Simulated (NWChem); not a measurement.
# CIS/def2-TZVP run of C2HF3 (trifluoroethylene)

Wanted: the excited states of C2HF3 (trifluoroethylene). 

Program for the calculation: NWChem 7.3.0.

**The experiment to reproduce.**

From NIST CCCBDB, for the gas: dipole moment 1.4 D.

How close the calculation comes is told at the end.

## Step 1: The system as given

The species is C2HF3 (6 atoms), typed as a singlet with charge 0. SMILES: `FC=C(F)F`. Geometry: relaxed at PBE0-D4/def2-TZVP.

Bond lengths: F1–C2 1.332 Å, C2–C3 1.320 Å, C3–F4 1.308 Å, C3–F5 1.312 Å, C2–H6 1.080 Å. Angles: F1–C2–C3 120.8°, C2–C3–F4 125.2°, C2–C3–F5 122.9°, F4–C3–F5 111.9°, F1–C2–H6 116.4°, C3–C2–H6 122.8°.

## Step 2: The vertical excitations at CIS/def2-TZVP

File c2hf3.nw:

```
start c2hf3
title "C2HF3 excited"
memory total 2200 mb

geometry units angstrom noautosym nocenter noautoz
 F    -0.886000   -0.775600    1.311900
 C    -0.353300    0.181600    0.553600
 C     0.342700   -0.121300   -0.526600
 F     0.577800   -1.334100   -0.955300
 F     0.885500    0.787000   -1.303100
 H    -0.524600    1.198400    0.873400
end

basis spherical bse
 * library def2-TZVP
end

dft
 xc hfexch
 convergence energy 1e-08
 maxiter 80
 noprint "final vectors analysis"
end

tddft
 cis
 nroots 4
 notriplet
end

task tddft energy
```

Launch:

```sh
$ nwchem c2hf3.nw > c2hf3.out
```

The program printed:

```text
Northwest Computational Chemistry Package (NWChem) 7.3.0
             --------------------------------------------------------

           Job information
           ---------------

    nwchem branch   = 7.3.0
    use scalapack   = T
    input           = c2hf3.nw
    prefix          = c2hf3.
    data base       = ./c2hf3.db
    status          = startup
    nproc           =        1

           Memory information
           ------------------

    heap     =     72089594 doubles =      550.0 Mbytes
    stack    =     72089599 doubles =      550.0 Mbytes
    global   =    144179200 doubles =     1100.0 Mbytes (distinct from heap & stack)
    total    =    288358393 doubles =     2200.0 Mbytes
    verify   = yes
    hardfail = no

           Directory information
           ---------------------

  0 permanent = .
  0 scratch   = .

                                NWChem Input Module
                                -------------------

                                   -------------

 Scaling coordinates for geometry "geometry" by  1.889725989
 (inverse scale =  0.529177249)

                             Geometry "geometry" -> ""
                             -------------------------

 Output coordinates in angstroms (scale by  1.889725989 to convert to a.u.)

  No.       Tag          Charge          X              Y              Z
 ---- ---------------- ---------- -------------- -------------- --------------
    1 F                    9.0000    -0.88600000    -0.77560000     1.31190000
    2 C                    6.0000    -0.35330000     0.18160000     0.55360000
    3 C                    6.0000     0.34270000    -0.12130000    -0.52660000
    4 F                    9.0000     0.57780000    -1.33410000    -0.95530000
    5 F                    9.0000     0.88550000     0.78700000    -1.30310000
    6 H                    1.0000    -0.52460000     1.19840000     0.87340000

      Atomic Mass
      -----------

      F                 18.998400
      C                 12.000000
      H                  1.007825

 Effective nuclear repulsion energy (a.u.)     173.9739473170

            Nuclear Dipole moment (a.u.)
            ----------------------------
        X                 Y               Z
 ---------------- ---------------- ----------------
     8.7069124924   -19.5475145985   -14.1410085451

            XYZ format geometry
            -------------------
     6
 geometry
 F                    -0.88600000    -0.77560000     1.31190000
 C                    -0.35330000     0.18160000     0.55360000
 C                     0.34270000    -0.12130000    -0.52660000
 F                     0.57780000    -1.33410000    -0.95530000
 F                     0.88550000     0.78700000    -1.30310000
 H                    -0.52460000     1.19840000     0.87340000

 ==============================================================================
                                internuclear distances
 ------------------------------------------------------------------------------
       center one      |      center two      | atomic units |  angstroms
 ------------------------------------------------------------------------------
    2 C                |   1 F                |     2.51768  |     1.33230
    3 C                |   2 C                |     2.49487  |     1.32023
    4 F                |   3 C                |     2.47109  |     1.30765
    5 F                |   3 C                |     2.48022  |     1.31248
    6 H                |   2 C                |     2.04011  |     1.07958
 ------------------------------------------------------------------------------
                         number of included internuclear distances:          5
 ==============================================================================

 ==============================================================================
                                 internuclear angles
 ------------------------------------------------------------------------------
        center 1       |       center 2       |       center 3       |  degrees
 ------------------------------------------------------------------------------
    1 F                |   2 C                |   3 C                |   120.77
    1 F                |   2 C                |   6 H                |   116.40
    3 C                |   2 C                |   6 H                |   122.83
    2 C                |   3 C                |   4 F                |   125.16
    2 C                |   3 C                |   5 F                |   122.91
    4 F                |   3 C                |   5 F                |   111.93
 ------------------------------------------------------------------------------
                            number of included internuclear angles:          6
 ==============================================================================

 Summary of "ao basis" -> "" (spherical)
 ------------------------------------------------------------------------------
       Tag                 Description            Shells   Functions and Types
 ---------------- ------------------------------  ------  ---------------------
 *                         def2-TZVP                  on all atoms

  xc_inp: hfexch multiplicative factor not found.

                                 NWChem DFT Module
                                 -----------------

                      Basis "ao basis" -> "ao basis" (spherical)
                      -----
  [basis functions not shown]

 Summary of "ao basis" -> "ao basis" (spherical)
 ------------------------------------------------------------------------------
       Tag                 Description            Shells   Functions and Types
 ---------------- ------------------------------  ------  ---------------------
 F                         def2-TZVP                11       31   5s3p2d1f
 C                         def2-TZVP                11       31   5s3p2d1f
 H                         def2-TZVP                 4        6   3s1p

 Summary of "ao basis" -> "ao basis" (spherical)
 ------------------------------------------------------------------------------
       Tag                 Description            Shells   Functions and Types
 ---------------- ------------------------------  ------  ---------------------
 F                         def2-TZVP                11       31   5s3p2d1f
 C                         def2-TZVP                11       31   5s3p2d1f
 H                         def2-TZVP                 4        6   3s1p

  Caching 1-el integrals
  itol2e modified to match energy
  convergence criterion.
  tol_rho modified to match energy
  convergence criterion.

            General Information
            -------------------
          SCF calculation type: DFT
          Wavefunction type:  closed shell.
          No. of atoms     :     6
          No. of electrons :    40
           Alpha electrons :    20
            Beta electrons :    20
          Charge           :     0
          Spin multiplicity:     1
          Use of symmetry is: off; symmetry adaption is: off
          Maximum number of iterations:  80
          AO basis - number of functions:   161
                     number of shells:    59
          Convergence on energy requested:  1.00D-08
          Convergence on density requested:  1.00D-05
          Convergence on gradient requested:  5.00D-04

              XC Information
              --------------
                     Hartree-Fock (Exact) Exchange  1.000

          Convergence Information
          -----------------------
          Convergence aids based upon iterative change in
          total energy or number of iterations.
          Levelshifting, if invoked, occurs when the
          HOMO/LUMO gap drops below (HL_TOL):  1.00D-02
          DIIS, if invoked, will attempt to extrapolate
          using up to (NFOCK): 10 stored Fock matrices.

                    Damping( 0%)  Levelshifting(0.5)       DIIS
                  --------------- ------------------- ---------------
          dE  on:    start            ASAP                start
          dE off:    2 iters         80 iters            80 iters

      Screening Tolerance Information
      -------------------------------
          Density screening/tol_rho:  1.00D-11
          AO Gaussian exp screening on grid/accAOfunc:  18
          CD Gaussian exp screening on grid/accCDfunc:  20
          XC Gaussian exp screening on grid/accXCfunc:  20
          Schwarz screening/accCoul:  1.00D-09

      Superposition of Atomic Density Guess
      -------------------------------------

 Sum of atomic energies:        -374.09670071

      Non-variational initial energy
      ------------------------------

 Total energy =    -375.840000
 1-e energy   =    -864.967840
 2-e energy   =     315.153893
 HOMO         =      -0.231604
 LUMO         =       0.097430

   Time after variat. SCF:      0.8
   Time prior to 1st pass:      0.8

           Memory utilization after 1st SCF pass:
           Heap Space remaining (MW):       72.08            72084642
          Stack Space remaining (MW):       72.09            72088612

   convergence    iter        energy       DeltaE   RMS-Dens  Diis-err    time
 ---------------- ----- ----------------- --------- --------- ---------  ------
 d= 0,ls=0.0,diis     1   -374.6477067330 -5.49D+02  3.42D-03  9.01D-01     4.3
 d= 0,ls=0.0,diis     2   -374.7190372492 -7.13D-02  1.12D-03  2.77D-01     7.8
 d= 0,ls=0.0,diis     3   -374.7409236981 -2.19D-02  3.19D-04  8.75D-03    11.2
 d= 0,ls=0.0,diis     4   -374.7420056823 -1.08D-03  1.28D-04  6.43D-04    14.7
 d= 0,ls=0.0,diis     5   -374.7421173409 -1.12D-04  4.41D-05  4.84D-05    18.2
  Resetting Diis
 d= 0,ls=0.0,diis     6   -374.7421293733 -1.20D-05  1.75D-05  6.39D-06    21.6
 d= 0,ls=0.0,diis     7   -374.7421311178 -1.74D-06  4.50D-06  9.91D-07    25.1
 d= 0,ls=0.0,diis     8   -374.7421312904 -1.73D-07  2.15D-06  2.02D-07    28.6
 d= 0,ls=0.0,diis     9   -374.7421313348 -4.44D-08  2.39D-06  7.17D-08    32.1
 d= 0,ls=0.0,diis    10   -374.7421313553 -2.05D-08  2.85D-07  1.45D-09    35.6
 d= 0,ls=0.0,diis    11   -374.7421313557 -3.52D-10  7.29D-08  1.78D-10    39.2

         Total DFT energy =     -374.742131355694
      One electron energy =     -865.880330575864
           Coulomb energy =      358.156272566186
    Exchange-Corr. energy =      -40.992020662994
 Nuclear repulsion energy =      173.973947316977

 Numeric. integr. density =        0.000000000000

     Total iterative time =     38.4s

 center of mass
 --------------
 x =   0.23763283 y =  -0.53458390 z =  -0.38663638

 moments of inertia (a.u.)
 ------------------
         496.750895903064         -45.227922808834         204.822031995057
         -45.227922808834         445.235816917963          58.280890636703
         204.822031995057          58.280890636703         323.208723236468

     Multipole analysis of the density
     ---------------------------------

     L   x y z        total         alpha         beta         nuclear
     -   - - -        -----         -----         ----         -------
     0   0 0 0     -0.000000    -20.000000    -20.000000     40.000000

     1   1 0 0     -0.048712     -4.377812     -4.377812      8.706912
     1   0 1 0      0.562713     10.055114     10.055114    -19.547515
     1   0 0 1      0.106636      7.123822      7.123822    -14.141009

     2   2 0 0    -19.790250    -43.562087    -43.562087     67.333925
     2   1 1 0     -0.943891     -8.071154     -8.071154     15.198417
     2   1 0 1      0.863426     51.370087     51.370087   -101.876747
     2   0 2 0    -19.780631    -61.186941    -61.186941    102.593252
     2   0 1 1      1.410827      9.426145      9.426145    -17.441463
     2   0 0 2    -20.425600    -87.439306    -87.439306    154.453011

                                NWChem TDDFT Module
                                -------------------

            General Information
            -------------------
           No. of orbitals :     322
            Alpha orbitals :     161
             Beta orbitals :     161
        Alpha frozen cores :       0
         Beta frozen cores :       0
     Alpha frozen virtuals :       0
      Beta frozen virtuals :       0
         Spin multiplicity :       1
    Number of AO functions :     161
        Use of symmetry is : off
      Symmetry adaption is : off
         Schwarz screening :  0.10D-08

              XC Information
              --------------
              Hartree-Fock (Exact) Exchange   1.00

             TDDFT Information
             -----------------
          Calculation type : CIS
         Wavefunction type : Restricted singlets
          No. of electrons :      40
           Alpha electrons :      20
            Beta electrons :      20
              No. of roots :       4
          Max subspacesize :    4800
            Max iterations :     100
               Target root :       1
           Target symmetry : none
      Symmetry restriction : off
                 Algorithm : Optimal
        Davidson threshold :  0.10D-03

            Memory Information
            ------------------
          Available GA space size is         144153279 doubles
          Available MA space size is         144173724 doubles
          Length of a trial vector is         2820
          Algorithm : Incore multiple tensor contraction
          Estimated peak GA usage is          41526515 doubles
          Estimated peak MA usage is              8400 doubles

    4 smallest eigenvalue differences (eV)
--------------------------------------------------------
  No. Spin  Occ  Vir  Irrep   E(Occ)    E(Vir)   E(Diff)
--------------------------------------------------------
    1    1   20   21 a        -0.395     0.167    15.298
    2    1   20   22 a        -0.395     0.172    15.450
    3    1   20   23 a        -0.395     0.197    16.116
    4    1   20   24 a        -0.395     0.208    16.424
--------------------------------------------------------

  Entering Davidson iterations

  Iter   NTrls   NConv    DeltaV     DeltaE      Time
  ----  ------  ------  ---------  ---------  ---------
    1      4       0     0.22E+00   0.10+100       10.7
    2      8       0     0.50E-01   0.33E-01       10.6
    3     12       0     0.19E-01   0.36E-02       10.6
    4     16       0     0.53E-02   0.24E-03       10.6
    5     20       0     0.19E-02   0.20E-04       10.7
    6     24       0     0.88E-03   0.31E-05       10.7
    7     28       1     0.42E-03   0.56E-06       10.8
    8     31       4     0.10E-03   0.66E-07       11.1
  ----  ------  ------  ---------  ---------  ---------
  Convergence criterion met

  Ground state a        -374.742131355694 a.u.

  ----------------------------------------------------------------------------
  Root   1 singlet a              0.286773087 a.u.                7.8035 eV
  ----------------------------------------------------------------------------
     Transition Moments    X  0.22827   Y -0.00862   Z  0.14942
     Transition Moments   XX -0.34309  XY -0.11114  XZ  0.14434
     Transition Moments   YY  0.00885  YZ -0.08672  ZZ  0.33636
     Dipole Oscillator Strength                    0.0142445097
     Electric Quadrupole                           0.0000000196
     Magnetic Dipole                               0.0000027276
     Total Oscillator Strength                     0.0142472569

          sigma_e =   1.7143 Angstrom
          sigma_h =   1.2975 Angstrom
         |d_h->e| =   0.3954 Angstrom
            d_exc =   2.1541 Angstrom
            d_CD1 =   0.8122 Angstrom
            d_CD2 =  -1.1104 Angstrom
            d_CD3 =   2.5495 Angstrom
     Pearson C.C. =   0.0311

     Occ.   20  a   ---  Virt.   21  a       -0.57024
     Occ.   20  a   ---  Virt.   23  a       -0.50461
     Occ.   20  a   ---  Virt.   24  a        0.49540
     Occ.   20  a   ---  Virt.   25  a        0.18400
     Occ.   20  a   ---  Virt.   27  a       -0.10340
     Occ.   20  a   ---  Virt.   28  a        0.10352
     Occ.   20  a   ---  Virt.   30  a        0.30153
     Occ.   20  a   ---  Virt.   31  a       -0.12278
  ----------------------------------------------------------------------------
  Root   2 singlet a              0.332563309 a.u.                9.0495 eV
  ----------------------------------------------------------------------------
     Transition Moments    X  0.86569   Y -0.42563   Z -1.34733
     Transition Moments   XX -0.41921  XY  0.07758  XZ -0.32767
     Transition Moments   YY  0.09688  YZ -0.07948  ZZ -0.15439
     Dipole Oscillator Strength                    0.6087857664
     Electric Quadrupole                           0.0000000365
     Magnetic Dipole                               0.0000000417
     Total Oscillator Strength                     0.6087858446

          sigma_e =   1.5536 Angstrom
          sigma_h =   1.3166 Angstrom
         |d_h->e| =   0.1154 Angstrom
            d_exc =   2.0030 Angstrom
            d_CD1 =   0.3524 Angstrom
            d_CD2 =  -1.3197 Angstrom
            d_CD3 =   2.1185 Angstrom
     Pearson C.C. =   0.0363

     Occ.   19  a   ---  Virt.   38  a        0.05718
     Occ.   20  a   ---  Virt.   22  a        0.97240
     Occ.   20  a   ---  Virt.   29  a       -0.08863
  ----------------------------------------------------------------------------
  Root   3 singlet a              0.340094706 a.u.                9.2545 eV
  ----------------------------------------------------------------------------
     Transition Moments    X -0.41470   Y  0.01584   Z -0.27054
     Transition Moments   XX -0.08436  XY -0.36505  XZ  0.01319
     Transition Moments   YY  0.02749  YZ -0.24160  ZZ  0.05342
     Dipole Oscillator Strength                    0.0556439691
     Electric Quadrupole                           0.0000000413
     Magnetic Dipole                               0.0000022677
     Total Oscillator Strength                     0.0556462782

          sigma_e =   2.0708 Angstrom
          sigma_h =   1.3182 Angstrom
         |d_h->e| =   0.8439 Angstrom
            d_exc =   2.5542 Angstrom
            d_CD1 =   1.5965 Angstrom
            d_CD2 =  -0.8505 Angstrom
            d_CD3 =   3.3981 Angstrom
     Pearson C.C. =   0.0392

     Occ.   20  a   ---  Virt.   21  a        0.70126
     Occ.   20  a   ---  Virt.   24  a        0.65893
     Occ.   20  a   ---  Virt.   25  a        0.09816
     Occ.   20  a   ---  Virt.   28  a        0.17929
     Occ.   20  a   ---  Virt.   30  a        0.05018
     Occ.   20  a   ---  Virt.   32  a        0.06542
     Occ.   20  a   ---  Virt.   33  a        0.07030
  ----------------------------------------------------------------------------
  Root   4 singlet a              0.359879296 a.u.                9.7928 eV
  ----------------------------------------------------------------------------
     Transition Moments    X  0.35250   Y -0.01341   Z  0.23016
     Transition Moments   XX  0.08938  XY -0.19322  XZ -0.04768
     Transition Moments   YY  0.01442  YZ -0.12263  ZZ -0.10078
     Dipole Oscillator Strength                    0.0425652090
     Electric Quadrupole                           0.0000000158
     Magnetic Dipole                               0.0000001950
     Total Oscillator Strength                     0.0425654199

          sigma_e =   2.2282 Angstrom
          sigma_h =   1.3088 Angstrom
         |d_h->e| =   0.8882 Angstrom
            d_exc =   2.6911 Angstrom
            d_CD1 =   1.8075 Angstrom
            d_CD2 =  -0.8803 Angstrom
            d_CD3 =   3.5793 Angstrom
     Pearson C.C. =   0.0385

     Occ.   15  a   ---  Virt.   24  a       -0.05208
     Occ.   19  a   ---  Virt.   22  a       -0.06462
     Occ.   20  a   ---  Virt.   21  a        0.33980
     Occ.   20  a   ---  Virt.   23  a       -0.81807
     Occ.   20  a   ---  Virt.   24  a       -0.38912
     Occ.   20  a   ---  Virt.   25  a       -0.07144
     Occ.   20  a   ---  Virt.   28  a       -0.07549
     Occ.   20  a   ---  Virt.   31  a        0.11987
     Occ.   20  a   ---  Virt.   32  a       -0.05487
     Occ.   20  a   ---  Virt.   33  a        0.10848
     Occ.   20  a   ---  Virt.   34  a        0.05103

              Target root =      1
          Target symmetry = none
      Ground state energy =   -374.742131355694
        Excitation energy =      0.286773087124

  stored tddft:energy   -374.45535826857082

 Task  times  cpu:      125.2s     wall:      125.2s
 Total times  cpu:      125.3s     wall:      125.3s
```

It took 2.1 min on 1 thread of Intel Xeon Platinum 8488C (Sapphire Rapids), shared host; peak memory 0.12 GiB.

The roots found:

```tsv
excited state	energy (eV)	strength	label
1	7.803	0.0142	singlet a
2	9.050	0.6088	singlet a
3	9.254	0.0556	singlet a
4	9.793	0.0426	singlet a
```

## Step 3: Summary of results

At CIS/def2-TZVP:

```
                                               quantity          value
                      ground-state or mean-field energy  -374.74213 Eh
dipole moment (of the density that the program reports)         1.46 D
                       lowest singlet excitation energy        7.80 eV
```

In words: The brightest of the 4 transitions from the ground state lies at 9.05 eV (137 nm, f = 0.609); the lowest, at 7.80 eV, has f = 0.014. The measured dipole moment is 1.40 D (NIST CCCBDB); the computed value is 0.06 D (4 %) too high.
